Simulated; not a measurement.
Results of RPBE (plane waves, PAW) for chalcopyrite CdGeAs₂.

Run with plane-wave cutoff 520 eV, 8×8×8 k mesh, Fermi–Dirac smearing 0.01 eV, scalar-relativistic PAW data made under PBE.

Properties against volume:

Shape and atoms are relaxed at each volume.

| V (Å³/atom) | P (GPa) | direct gap at Γ (eV) | smallest gap on the k mesh (eV) | c (Å) |
|---|---|---|---|---|
| 26.074 | 2.12 | 0.225 | 0.124 | 11.426 |
| 26.617 | 1.00 | 0.216 | 0.118 | 11.517 |
| 27.161 | 0.01 | 0.207 | 0.113 | 11.604 |
| 27.704 | -0.88 | 0.199 | 0.108 | 11.690 |
| 28.247 | -1.68 | 0.192 | 0.103 | 11.773 |

The fundamental gap (0.09 eV at the equilibrium volume, with added k points) lies elsewhere than Γ–Γ. RPBE most likely inverts the bands here: the s-like conduction state falls below the top of the p-like valence states at Γ. The gap at Γ in the table is then the crystal-field splitting of the p-like states, which is why it changes so little with volume, and not the normal s–p gap that is measured.

Measured, for comparison: band gap 0.57 eV (temperature not stated, not corrected to a static lattice, direct; as tabulated in Rashkeev et al. (1999), arXiv:cond-mat/9809378).

Spin–orbit coupling is not included; it can close the smallest gap of 0.09 eV.
